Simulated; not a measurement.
Results of PBEsol-D3(BJ) (plane waves, PAW) for rock-salt BaSe.

Settings: plane-wave cutoff 520 eV, 10×10×10 k mesh, Fermi–Dirac smearing 0.01 eV, scalar-relativistic PAW data made under PBE.

Equation-of-state points:

```csv
V (Å³/atom),E − E_lowest (meV/atom)
31.730,18.92
32.405,8.10
33.080,1.96
33.756,0.00
34.431,1.79
35.106,6.93
35.781,15.07
```

Problem. What bulk modulus B0 and pressure derivative B′ does a third-order Birch–Murnaghan fit give?

Solution. V0 = 33.759 Å³/atom, B0 = 44.4 GPa, B′ = 4.5 (fit to the energies at full precision).

Measured, for comparison: equilibrium volume per atom 35.85 Å³/atom (room temperature, no zero-point or thermal correction; as tabulated in Lucero et al. (2012), arXiv:1111.4515). Computed (rounded) less measured: equilibrium volume per atom -5.8 %.

Spin–orbit coupling is not included.

Static lattice: no zero-point or thermal effects.

Cost on a shared machine: around 40 core-seconds (rough).
